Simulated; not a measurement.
Where is the permittivity negative?

Between its transverse and longitudinal optical frequencies a polar crystal has a negative permittivity, reflects like a metal and carries surface phonon polaritons.

3C-SiC serves as the reference. Cubic crystals with one infrared-active mode.

### Data

Levels of theory: ω_TO: PBE, linear response at the zone centre; ε∞, ε₀: PBE, linear response, mean over directions (which differ by under 30 %).

Definitions used: Lyddane–Sachs–Teller: ω_LO = ω_TO √(ε₀/ε∞); surface mode against vacuum, where ε = −1: ω_TO √((ε₀ + 1)/(ε∞ + 1)); wavelength = 10⁴/wavenumber; width = (ω_LO − ω_TO)/ω_TO.

```csv
crystal,ω_TO (cm⁻¹),ε∞,ε₀ (static),measured ω_TO (cm⁻¹),ω_LO by LST (cm⁻¹),surface mode (cm⁻¹),surface-mode wavelength (μm),band width (%)
AlN (zinc blende),635,4.62,8.66,–,869.4,832.5,12.0,37
"3C-SiC, reference",775,7.01,10.4,796,944.0,924.6,10.8,22
NaCl (rock salt),151,2.48,6.57,172,245.8,222.7,44.9,63
Mg2Si (Fm-3m),273,15.4,23.4,–,336.5,333.0,30.0,23
```

Runs started from generated or typed cells of the structure named: AlN; 3C-SiC; NaCl. Over 15 meV/atom above the lowest phase of their formula at hand: AlN (24 meV/atom, r²SCAN). Spin–orbit coupling is left out unless named.

### Worked example

Arithmetic for Mg2Si:

ω_LO = 273 × √(23.4/15.4) = 336.5 cm⁻¹; surface mode: 273 × √((23.4 + 1)/(15.4 + 1)) = 333.0 cm⁻¹; surface-mode wavelength: 10⁴/333.0 = 30.0 μm; band width: 100 × (336.5 − 273)/273 = 23 %.

### Result

By band width (highest first): NaCl (63 ± 5.2), AlN (37 ± 4.4), Mg2Si (23 ± 4.0) ≈ 3C-SiC (22 ± 3.9). The ± follows from allowances picked for this note (ω_TO 3 %, ε∞ 4 %, ε₀ 5 %, 0.5 % on the figure itself), carried to first order and added in quadrature; ≈ joins neighbours closer than their two ± added in quadrature. On this figure 2 of 3 candidates do clearly better than the reference.

ω_TO, computed minus measured: 3C-SiC −3 %, NaCl −12 %. The miss passes 2.5 times the allowance (10 % at least for gaps, and where none is set) for NaCl; the cause may lie in the method, in the phase or state computed, or in the measured entry.

### Caveats

Damping, which sets the quality of the modes, is not computed. Where several phases of a formula are at hand, those over 0.1 eV/atom above the lowest were not drawn (by r²SCAN where it compared them, else by the largest value; a layered or molecular lowest phase counts only with a dispersion term); other phases could lie lower still. Each row is the phase named, which need not be the stable one under ambient conditions. Rows were sampled with a lean to familiar crystals, related or not, whatever their agreement with measurement; tables with many equal figures were not kept. Limits of the draw: cubic crystals with one polar mode, ε₀ over 1.03 ε∞; for ε, a gap over 0.5 eV at its level, values under 300, no layered crystals; no unfamiliar magnets, and cubic perovskites only if shown or known to be stable. As a rule kept out of such tables: 4f compounds, open-shell compounds run without a Hubbard term, cells found unstable in the tests at hand, cells close to a higher symmetry, and runs set to a pressure or over 12 % in volume from the crystal's fullest run. A dash marks a value that is not given here.

A measured value of the kinds listed is shown where the reference table holds a checked lead value of that kind for the structure, not marked there as doubtful, approximate or recalled, whatever its agreement with ours; values from the Materials Project, the COD, web pages and sources after 2024 are not used, and direct gaps only where our runs find the gap direct. Measured values: 3C-SiC ω_TO (temperature not stated), as given in Wang et al. 1996, arXiv:mtrl-th/9510002. NaCl ω_TO (temperature not stated), as given in arXiv:2311.05107. Differences from them hold thermal and zero-point effects unless the basis says static lattice.
